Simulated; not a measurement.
**AlHO (singlet): trial inputs and their diagnosis**

3 inputs are run for AlHO (singlet) as typed; the log has to tell whether the result can be used and what must change.

Computed with an electronic-structure code, Gaussian basis. Level: the settings change from run to run.

14 further runs of the same task are left out: 6 for a known fault of the program, 2 that didn't finish, 6 set aside as unsound or not needed.

### 1 What is computed

The geometry is a PBE0/def2-TZVP stationary point (not a proven minimum).

3 atoms, charge 0, spin multiplicity 1.

Atoms are counted from 1 here; the program's logs count them from 0.

Bond lengths: Al1–O2 1.594 Å, Al1–H3 1.568 Å. Angles: O2–Al1–H3 180.0°.

Geometry (Å):

```tsv
atom	x (Å)	y (Å)	z (Å)
Al1	0.00000	0.00000	0.00847
O2	0.00000	0.00000	-1.58528
H3	0.00000	0.00000	1.57681
```

### 2 Try 1

Input file in.yaml:

```yaml
crystal:
  periodic: [false, false, false]
  atoms:
    - {symbol: Al, position_ang: [0.000000, 0.000000, 0.008471]}
    - {symbol: O, position_ang: [0.000000, 0.000000, -1.585277]}
    - {symbol: H, position_ang: [0.000000, 0.000000, 1.576806]}
basis:
  gaussian: {orbitals: 6-31G}
magnetization: {spin_polarized: false}
correlation: {method: ccsd_t, frozen_orbitals: {Al: 0}}
scf: {lower_state_search: light}
```

On the command line:

```console
$ dft run in.yaml --threads 1 --pin off --events-out ev --progress --plain --max-ram 2393MiB
```

Log:

```text
Functional definition: HF
  name "HF"
  cite "Fock, Z. Phys. 61, 126 (1930) doi:10.1007/BF01340294"
  parent pbe
  exchange = exact_x
  correlation = 0
Error: "frozen_orbitals" has no count for O
```

It took 0.06 s on 1 thread of AMD EPYC 7R43, shared host.

What is wrong: The run was refused. The frozen-orbital counts are incomplete or too large. Fix: leave frozen_orbitals out, or give each element a count that its core has.

### 3 Try 2

Input file in.yaml:

```yaml
crystal:
  periodic: [false, false, false]
  atoms:
    - {symbol: Al, position_ang: [0.000000, 0.000000, 0.008471]}
    - {symbol: O, position_ang: [0.000000, 0.000000, -1.585277]}
    - {symbol: H, position_ang: [0.000000, 0.000000, 1.576806]}
basis:
  gaussian: {orbitals: def2-mTZVP}
hamiltonian: {xc: r2scan}
correlation: {active_space: {window: {electrons: 2, orbitals: 2}}}
```

Launched as before.

Log:

```text
Error: invalid value for `correlation.active_space`: it starts from restricted Hartree–Fock orbitals; set hamiltonian.xc: hf without magnetization.spin_polarized
```

Run time: 0.06 s. Hardware: 1 thread of AMD EPYC 7R43, shared host.

**Diagnosis.** The run was refused. An active space is asked on a functional's orbitals. Fix: start from Hartree-Fock.

### 4 Try 3

Input file in.yaml:

```yaml
crystal:
  periodic: [false, false, false]
  atoms:
    - {symbol: Al, position_ang: [0.000000, 0.000000, 0.008471]}
    - {symbol: O, position_ang: [0.000000, 0.000000, -1.585277]}
    - {symbol: H, position_ang: [0.000000, 0.000000, 1.576806]}
basis:
  gaussian: {orbitals: STO-3G}
hamiltonian: {xc: r2scan}
correlation: {method: fic_mrcisd_q, electrons: valence, active_space: {window: {electrons: 2, orbitals: 2}}}
```

Same command.

Log:

```text
Error: invalid value for `correlation.active_space`: it starts from restricted Hartree–Fock orbitals; set hamiltonian.xc: hf without magnetization.spin_polarized
```

Wall time 0.06 s (1 thread of AMD EPYC 7R43, shared host).

**Diagnosis.** The run was refused. An active space is asked on a functional's orbitals. To mend it, start from Hartree-Fock.

### 5 How the runs ended

```tsv
try	level	ended	cause	time
1	CCSD(T) on RHF/6-31G	refused	the frozen-orbital counts are incomplete or too large	0.06 s
2	CASSCF(2,2)/def2-mTZVP	refused	an active space is asked on a functional's orbitals	0.06 s
3	MRCISD+Q(2,2)/STO-3G	refused	an active space is asked on a functional's orbitals	0.06 s
```

3 refused.
